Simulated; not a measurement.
# CHAl (triplet): one geometry, many settings

What do other methods and options give for CHAl (triplet) at this geometry, and how long do they take?

The runs use an electronic-structure code, Gaussian basis; the settings change from run to run.

22 further runs of the same task are left out: 4 that didn't finish, 18 set aside as unsound or not needed.

### 1 The system

The geometry is a PBE0/def2-TZVP stationary point (not a proven minimum).

3 atoms, charge 0, spin multiplicity 3.

Atoms are counted from 1 here; the program's logs count them from 0.

Bond lengths: Al1–C2 1.916 Å, Al1–H3 1.601 Å. Angles: C2–Al1–H3 180.0°.

### 2 BCCD(T) on ROHF/6-31++G**

in.yaml

```yaml
crystal:
  periodic: [false, false, false]
  atoms:
    - {symbol: Al, position_ang: [0.000000, 0.000000, 0.105100]}
    - {symbol: C, position_ang: [0.000000, 0.000000, -1.811100]}
    - {symbol: H, position_ang: [0.000000, 0.000000, 1.706000]}
basis:
  gaussian: {orbitals: "6-31++G**"}
magnetization: {spin_polarized: false, initial_magnetization: 2}
correlation: {method: bccd_t, electrons: outside_noble_gas}
scf: {lower_state_search: off}
```

The run is started by

```sh
$ dft run in.yaml --threads 1 --pin off --events-out ev --progress --plain --max-ram 2393MiB
```

What it wrote, cut to the lines that bear on the results:

```text
Functional definition: HF
  name "HF"
  cite "Fock, Z. Phys. 61, 126 (1930) doi:10.1007/BF01340294"
  parent pbe
[...]
405 factors; integrals over basis functions are off by at most 1.2e-3 eV
[...]
mean field -7623.37526828 eV, -280.1538737998 hartree, gradient 1.2e-6 eV, S^2 2.000000; 0 other end points of the search recorded, 0 dependent functions left out
6 core orbitals not correlated: weight in the atoms' cores, before any rotation towards them, 1.000 or more for the frozen orbitals, at most 0.000 for the correlated occupied ones
reference -7623.37526828 eV, -280.1538737998 hartree; 5, 3 occupied and 37, 39 virtual orbitals, 405 factors
second order -3.97125790 eV of doubles, -0.05552622 eV of singles
cycle   1  -4.48522432 eV  change   -4.6e-1 eV  update   8.7e-2
[...]
cycle  14  -4.72402136 eV  change   -6.1e-6 eV  update   9.4e-6
perturbative correction -0.25639986 eV, -0.0094225212 hartree
Total energy: -7628.35568950 eV, -280.3369009040 hartree
Checks for a lower state left out: stability, starts, cluster_reference, orbital_swaps, neighbouring_geometries, increment
```

Run time: 1.2 s. Hardware: 1 thread of Arm Neoverse V1, shared host.

From the report: correlation -4.9804 eV; largest double amplitude 0.04.

### 3 BCCD on ROHF/6-31G

in.yaml: that of step 2 with these lines changed.

```diff
@@ -7,5 +7,4 @@
 basis:
-  gaussian: {orbitals: "6-31++G**"}
+  gaussian: {orbitals: 6-31G}
 magnetization: {spin_polarized: false, initial_magnetization: 2}
-correlation: {method: bccd_t, electrons: outside_noble_gas}
-scf: {lower_state_search: off}
+correlation: {method: bccd, electrons: outside_noble_gas, diis_vectors: 4}
```

The command is unchanged.

What it wrote, cut to the lines that bear on the results:

```text
Functional definition: HF
  name "HF"
  cite "Fock, Z. Phys. 61, 126 (1930) doi:10.1007/BF01340294"
  parent pbe
[...]
297 factors; integrals over basis functions are off by at most 1.3e-4 eV
[...]
mean field -7622.36272449 eV, -280.1166635021 hartree, gradient 4.2e-6 eV, S^2 2.000000; 9 other end points of the search recorded, 0 dependent functions left out
[...]
determinant -7622.36272449 eV, -280.1166635021 hartree, with singles and doubles -7625.56715643 eV, -280.2344242038 hartree
determinant -7621.59954776 eV, -280.0886172745 hartree, with singles and doubles -7625.26250968 eV, -280.2232286420 hartree
determinant -7619.72904474 eV, -280.0198775563 hartree, with singles and doubles -7622.42130924 eV, -280.1188164520 hartree
determinant -7619.32243118 eV, -280.0049347836 hartree, with singles and doubles -7622.24852382 eV, -280.1124667049 hartree
determinant -7622.36272449 eV, -280.1166635021 hartree, with singles and doubles -7625.56865135 eV, -280.2344791412 hartree
determinant -7621.59954776 eV, -280.0886172745 hartree, with singles and doubles -7625.26661952 eV, -280.2233796759 hartree
unrestricted determinant -7622.67778810 eV, -280.1282418762 hartree, S^2 2.7392
6 core orbitals not correlated: weight in the atoms' cores, before any rotation towards them, 1.000 or more for the frozen orbitals, at most 0.000 for the correlated occupied ones
reference -7622.36272449 eV, -280.1166635021 hartree; 5, 3 occupied and 13, 15 virtual orbitals, 297 factors
second order -2.51534935 eV of doubles, -0.02569388 eV of singles
cycle   1  -3.16853575 eV  change    3.7e-2 eV  update   3.1e-2
[...]
cycle  13  -3.16773413 eV  change    4.0e-6 eV  update   9.5e-6
Total energy: -7625.53045862 eV, -280.2330755842 hartree
```

Wall time 1.4 s (1 thread of Arm Neoverse V1, shared host).

From the report: correlation -3.1677 eV; largest double amplitude 0.08.

### 4 NEVPT2(2,3)/STO-3G

in.yaml: that of step 3 with these lines changed.

```diff
@@ -7,4 +7,6 @@
 basis:
-  gaussian: {orbitals: 6-31G}
+  gaussian: {orbitals: STO-3G}
 magnetization: {spin_polarized: false, initial_magnetization: 2}
-correlation: {method: bccd, electrons: outside_noble_gas, diis_vectors: 4}
+correlation: {method: sc_nevpt2, electrons: outside_noble_gas, active_space: {window: {electrons: 2, orbitals: 3}}}
+accuracy: high
+scf: {lower_state_search: off}
```

Same command.

What it wrote, cut to the lines that bear on the results:

```text
Functional definition: HF
  name "HF"
  cite "Fock, Z. Phys. 61, 126 (1930) doi:10.1007/BF01340294"
  parent pbe
[...]
244 factors; integrals over basis functions are off by at most 1.1e-8 eV
[...]
mean field -7530.54953232 eV, -276.7425909228 hartree, gradient 6.9e-8 eV, S^2 2.000000; 0 other end points of the search recorded, 0 dependent functions left out
reference -7530.54953232 eV, -276.7425909228 hartree; 11, 9 occupied and 4, 6 virtual orbitals, 244 factors
state -7530.54953232 eV, -276.7425909228 hartree
state -7530.54953232 eV, -276.7425909228 hartree; corrected -7532.06782578 eV, -276.7983871785 hartree
WARN: 1 active orbitals are nearly empty or full. The corrections depend on them more than the energy does, and are more stable in an active space without them
Total energy: -7532.06782578 eV, -276.7983871785 hartree
Checks for a lower state left out: stability, starts, cluster_reference, orbital_swaps, neighbouring_geometries, increment
```

Run time: 0.15 s. Hardware: 1 thread of Arm Neoverse V1, shared host.

From the report: 4 determinants; active occupations 1.00, 1.00, 0.00. The report marks this result as in doubt.

### 5 HF/aug-cc-pVDZ

in.yaml

```yaml
crystal:
  periodic: [false, false, false]
  atoms:
    - {symbol: Al, position_ang: [0.000000, 0.000000, 0.105100]}
    - {symbol: C, position_ang: [0.000000, 0.000000, -1.811100]}
    - {symbol: H, position_ang: [0.000000, 0.000000, 1.706000]}
basis:
  gaussian: {orbitals: aug-cc-pVDZ}
magnetization: {spin_polarized: false, initial_magnetization: 2}
hamiltonian: {xc: hf}
output: {orbitals: {seedname: orbitals}}
```

The command is unchanged.

What it wrote:

```text
Functional definition: HF
  name "HF"
  cite "Fock, Z. Phys. 61, 126 (1930) doi:10.1007/BF01340294"
  parent pbe
  exchange = exact_x
  correlation = 0
596 factors; integrals over basis functions are off by at most 6.9e-4 eV
mean field evaluation 1: about -7622.9888 eV, gradient 1.4e1 eV
mean field evaluation 2: about -7622.9889 eV, gradient 1.4e1 eV
mean field evaluation 4: about -7623.8860 eV, gradient 3.7e0 eV
mean field evaluation 8: about -7623.9455 eV, gradient 9.8e-2 eV
mean field evaluation 16: about -7621.6561 eV, gradient 1.4e1 eV
mean field evaluation 32: about -7622.9138 eV, gradient 6.0e-1 eV
mean field evaluation 64: about -7619.5845 eV, gradient 1.9e0 eV
mean field -7623.94566475 eV, -280.1748354836 hartree, gradient 2.3e-5 eV, S^2 2.000000; 3 other end points of the search recorded, 0 dependent functions left out
reference -7623.94566475 eV, -280.1748354836 hartree; 11, 9 occupied and 48, 50 virtual orbitals, 596 factors
Total energy: -7623.94566475 eV, -280.1748354836 hartree
```

It took 1.4 s on 1 thread of Arm Neoverse V1, shared host.

### 6 CCSD on UHF/aug-cc-pVDZ

in.yaml: that of step 5 with these lines changed.

```diff
@@ -8,4 +8,5 @@
   gaussian: {orbitals: aug-cc-pVDZ}
-magnetization: {spin_polarized: false, initial_magnetization: 2}
-hamiltonian: {xc: hf}
-output: {orbitals: {seedname: orbitals}}
+magnetization: {spin_polarized: true, initial_magnetization: 2}
+correlation: {method: ccsd, electrons: valence, diis_vectors: 1}
+accuracy: high
+scf: {omitted_lower_state_checks: [cluster_reference]}
```

Launched as before.

What it wrote, cut to the lines that bear on the results:

```text
Functional definition: HF
  name "HF"
  cite "Fock, Z. Phys. 61, 126 (1930) doi:10.1007/BF01340294"
  parent pbe
[...]
1045 factors; integrals over basis functions are off by at most 3.7e-9 eV
[...]
mean field -7624.04099518 eV, -280.1783388122 hartree, gradient 2.7e-8 eV, S^2 2.010247; 11 other end points of the search recorded, 0 dependent functions left out
6 core orbitals not correlated: weight in the atoms' cores, before any rotation towards them, 1.000 or more for the frozen orbitals, at most 0.000 for the correlated occupied ones
reference -7624.04099518 eV, -280.1783388122 hartree; 5, 3 occupied and 48, 50 virtual orbitals, 1045 factors
second order -4.09986303 eV of doubles, -0.00000000 eV of singles
cycle   1  -4.61408614 eV  change   -5.1e-1 eV  update   8.7e-2
[...]
cycle  55  -4.92272054 eV  change   1.6e-10 eV  update  8.7e-10
Total energy: -7628.96371572 eV, -280.3592454553 hartree
Checks for a lower state left out: cluster_reference
```

Run time: 6 s. Hardware: 1 thread of Arm Neoverse V1, shared host; peak memory 0.26 GiB.

From the report: ⟨S²⟩ of the determinant 2.010 (pure triplet: 2.00); correlation -4.9227 eV; T1 0.034; largest double amplitude 0.03.

### 7 CASCI(2,5)/6-31G

in.yaml

```yaml
crystal:
  periodic: [false, false, false]
  atoms:
    - {symbol: Al, position_ang: [0.000000, 0.000000, 0.105100]}
    - {symbol: C, position_ang: [0.000000, 0.000000, -1.811100]}
    - {symbol: H, position_ang: [0.000000, 0.000000, 1.706000]}
basis:
  gaussian: {orbitals: 6-31G}
magnetization: {spin_polarized: false, initial_magnetization: 2}
correlation: {active_space: {window: {electrons: 2, orbitals: 5}, fixed_orbitals: true}}
```

The command is unchanged.

What it wrote:

```text
Functional definition: HF
  name "HF"
  cite "Fock, Z. Phys. 61, 126 (1930) doi:10.1007/BF01340294"
  parent pbe
  exchange = exact_x
  correlation = 0
297 factors; integrals over basis functions are off by at most 1.3e-4 eV
mean field evaluation 1: about -7621.8218 eV, gradient 1.1e1 eV
mean field evaluation 2: about -7621.8236 eV, gradient 1.1e1 eV
mean field evaluation 4: about -7622.3100 eV, gradient 3.5e0 eV
mean field evaluation 8: about -7622.3624 eV, gradient 1.2e-1 eV
mean field evaluation 16: about -7621.5979 eV, gradient 2.5e-1 eV
mean field evaluation 32: about -7622.3626 eV, gradient 9.1e-2 eV
mean field -7622.36272449 eV, -280.1166635021 hartree, gradient 4.2e-6 eV, S^2 2.000000; 7 other end points of the search recorded, 0 dependent functions left out
reference -7622.36272449 eV, -280.1166635021 hartree; 11, 9 occupied and 13, 15 virtual orbitals, 297 factors
state -7622.46185441 eV, -280.1203064593 hartree
Total energy: -7622.46185441 eV, -280.1203064593 hartree
```

It took 0.33 s on 1 thread of Arm Neoverse V1, shared host.

From the report: 8 determinants; active occupations 0.99, 0.99, 0.01, 0.01, 0.00.

### 8 BCCD(T) on ROHF/def2-mTZVP

in.yaml: that of step 7 with these lines changed.

```diff
@@ -7,4 +7,4 @@
 basis:
-  gaussian: {orbitals: 6-31G}
+  gaussian: {orbitals: def2-mTZVP}
 magnetization: {spin_polarized: false, initial_magnetization: 2}
-correlation: {active_space: {window: {electrons: 2, orbitals: 5}, fixed_orbitals: true}}
+correlation: {method: bccd_t, electrons: outside_noble_gas, diis_vectors: 2}
```

Launched as before.

What it wrote, cut to the lines that bear on the results:

```text
Functional definition: HF
  name "HF"
  cite "Fock, Z. Phys. 61, 126 (1930) doi:10.1007/BF01340294"
  parent pbe
[...]
402 factors; integrals over basis functions are off by at most 1.2e-3 eV
[...]
mean field -7623.88576462 eV, -280.1726341944 hartree, gradient 2.0e-6 eV, S^2 2.000000; 9 other end points of the search recorded, 0 dependent functions left out
[...]
determinant -7623.88576462 eV, -280.1726341944 hartree, with singles and doubles -7628.44699560 eV, -280.3402563411 hartree
determinant -7622.95017830 eV, -280.1382520312 hartree, with singles and doubles -7627.70979435 eV, -280.3131646948 hartree
determinant -7621.12367657 eV, -280.0711293306 hartree, with singles and doubles -7625.26528002 eV, -280.2233304503 hartree
determinant -7621.06658826 eV, -280.0690313740 hartree, with singles and doubles -7625.36257305 eV, -280.2269059033 hartree
6 core orbitals not correlated: weight in the atoms' cores, before any rotation towards them, 1.000 or more for the frozen orbitals, at most 0.000 for the correlated occupied ones
reference -7623.88576462 eV, -280.1726341944 hartree; 5, 3 occupied and 33, 35 virtual orbitals, 402 factors
second order -3.80514815 eV of doubles, -0.05540717 eV of singles
cycle   1  -4.52823839 eV  change    3.3e-2 eV  update   2.1e-2
[...]
cycle  16  -4.53302339 eV  change    6.4e-7 eV  update   6.2e-6
perturbative correction -0.26017456 eV, -0.0095612388 hartree
Total energy: -7628.67896257 eV, -280.3487809700 hartree
```

It took 3.6 s on 1 thread of Arm Neoverse V1, shared host.

From the report: correlation -4.7932 eV; largest double amplitude 0.08.

### 9 BCCD(T)/6-31G

in.yaml

```yaml
crystal:
  periodic: [false, false, false]
  atoms:
    - {symbol: Al, position_ang: [0.000000, 0.000000, 0.105100]}
    - {symbol: C, position_ang: [0.000000, 0.000000, -1.811100]}
    - {symbol: H, position_ang: [0.000000, 0.000000, 1.706000]}
basis:
  gaussian: {orbitals: 6-31G}
magnetization: {spin_polarized: true, initial_magnetization: 2}
hamiltonian: {xc: {name: PBE}}
correlation: {method: bccd_t, electrons: valence}
output: {forces: true}
```

Same command.

What it wrote, cut to the lines that bear on the results:

```text
Functional definition: PBE
  name "PBE"
  cite "Perdew, Burke & Ernzerhof, Phys. Rev. Lett. 77, 3865 (1996) doi:10.1103/PhysRevLett.77.3865"
  parent pbe
[...]
297 factors; integrals over basis functions are off by at most 1.3e-4 eV
[...]
mean field -7637.80523406 eV, -280.6841652614 hartree, gradient 4.2e-7 eV, S^2 2.003029; 6 other end points of the search recorded, 0 dependent functions left out
6 core orbitals not correlated: weight in the atoms' cores, before any rotation towards them, 1.000 or more for the frozen orbitals, at most 0.000 for the correlated occupied ones
reference -7621.86630200 eV, -280.0984203118 hartree; 5, 3 occupied and 13, 15 virtual orbitals, 297 factors
second order -3.04238429 eV of doubles, -0.33855923 eV of singles
cycle   1  -3.31228788 eV  change    4.9e-2 eV  update   1.1e-1
[...]
cycle  18  -3.58193670 eV  change   -5.9e-7 eV  update   5.7e-7
perturbative correction -0.17916124 eV, -0.0065840540 hartree
[...]
Total energy: -7625.62739993 eV, -280.2366381116 hartree
Atom 0 at     0.000000     0.000000     0.105100 Å, force    -0.000000    -0.000000     0.947343 eV/Å
Atom 1 at     0.000000     0.000000    -1.811100 Å, force     0.000000    -0.000000    -1.517591 eV/Å
Atom 2 at     0.000000     0.000000     1.706000 Å, force     0.000000     0.000000     0.570248 eV/Å
Dipole moment:     0.000000     0.000000     0.576190 e Å
```

Wall time 3.6 s (1 thread of Arm Neoverse V1, shared host).

From the report: ⟨S²⟩ of the determinant 2.003 (pure triplet: 2.00); correlation -3.7611 eV; largest double amplitude 0.08.

### 10 CCSD(T) on ROHF/6-31++G**

in.yaml

```yaml
crystal:
  periodic: [false, false, false]
  atoms:
    - {symbol: Al, position_ang: [0.000000, 0.000000, 0.105100]}
    - {symbol: C, position_ang: [0.000000, 0.000000, -1.811100]}
    - {symbol: H, position_ang: [0.000000, 0.000000, 1.706000]}
basis:
  gaussian: {orbitals: "6-31++G**"}
magnetization: {spin_polarized: false, initial_magnetization: 2}
correlation: {method: ccsd_t, electrons: outside_noble_gas}
output: {forces: true}
```

Launched as before.

What it wrote, cut to the lines that bear on the results:

```text
Functional definition: HF
  name "HF"
  cite "Fock, Z. Phys. 61, 126 (1930) doi:10.1007/BF01340294"
  parent pbe
[...]
405 factors; integrals over basis functions are off by at most 1.2e-3 eV
[...]
mean field -7623.37526828 eV, -280.1538737998 hartree, gradient 1.2e-6 eV, S^2 2.000000; 9 other end points of the search recorded, 0 dependent functions left out
[...]
determinant -7623.37526828 eV, -280.1538737998 hartree, with singles and doubles -7628.14097296 eV, -280.3290102165 hartree
determinant -7622.41585120 eV, -280.1186158726 hartree, with singles and doubles -7627.33959194 eV, -280.2995600072 hartree
determinant -7620.56101292 eV, -280.0504518231 hartree, with singles and doubles -7624.91955740 eV, -280.2106253784 hartree
determinant -7620.51820294 eV, -280.0488785854 hartree, with singles and doubles -7625.02841863 eV, -280.2146259549 hartree
6 core orbitals not correlated: weight in the atoms' cores, before any rotation towards them, 1.000 or more for the frozen orbitals, at most 0.000 for the correlated occupied ones
reference -7623.37526828 eV, -280.1538737998 hartree; 5, 3 occupied and 37, 39 virtual orbitals, 405 factors
second order -3.97125790 eV of doubles, -0.05552622 eV of singles
cycle   1  -4.74148374 eV  change   -1.2e-1 eV  update   2.0e-2
[...]
cycle  16  -4.75344533 eV  change   -1.8e-8 eV  update   3.2e-7
perturbative correction -0.23637190 eV, -0.0086865073 hartree
[...]
Total energy: -7628.36508551 eV, -280.3372462008 hartree
Atom 0 at     0.000000     0.000000     0.105100 Å, force    -0.000000    -0.000000     0.402158 eV/Å
Atom 1 at     0.000000     0.000000    -1.811100 Å, force    -0.000000     0.000000    -0.403394 eV/Å
Atom 2 at     0.000000     0.000000     1.706000 Å, force     0.000000     0.000000     0.001236 eV/Å
Dipole moment:     0.000000    -0.000000     0.704961 e Å
```

Wall time 6 s (1 thread of Arm Neoverse V1, shared host).

From the report: correlation -4.9898 eV; T1 0.037; largest double amplitude 0.04.

### 11 The runs in one table

Where basis and cores are those of an earlier FCI/6-31G run (-7625.7878 eV), and the state is the same kind, the miss against it is given. † marks a result that the program doubts.

```csv
level,correlated,functions,energy (eV),from FCI (meV),time
BCCD(T) on ROHF/6-31++G**,outside noble gas,48,-7628.3557,,1.2 s
BCCD on ROHF/6-31G,outside noble gas,24,-7625.5305,257.3,1.4 s
"NEVPT2(2,3)/STO-3G †",outside noble gas,15,-7532.0678,,0.15 s
HF/aug-cc-pVDZ,,59,-7623.9457,,1.4 s
CCSD on UHF/aug-cc-pVDZ,valence,59,-7628.9637,,6 s
"CASCI(2,5)/6-31G",,24,-7622.4619,3325.9,0.33 s
BCCD(T) on ROHF/def2-mTZVP,outside noble gas,44,-7628.6790,,3.6 s
BCCD(T)/6-31G (on PBE orbitals),valence,24,-7625.6274,160.4,3.6 s
CCSD(T) on ROHF/6-31++G**,outside noble gas,48,-7628.3651,,6 s
```

### 12 Results

```
quantity                           value
    runs                               9
quickest    NEVPT2(2,3)/STO-3G †, 0.15 s
 slowest  CCSD(T) on ROHF/6-31++G**, 6 s
```

Total energies in different bases, with other cores or another treatment of relativity can't be set against each other. CCSD(T) on ROHF/6-31++G** took 40 times as long as NEVPT2(2,3)/STO-3G †; the jobs differ in more than the method. Among the correlated runs with a miss given, it spans +160 to +257 meV. Hartree-Fock, CASSCF and CASCI lack dynamic correlation by design. Cores frozen from Kohn-Sham orbitals shift the total energy.
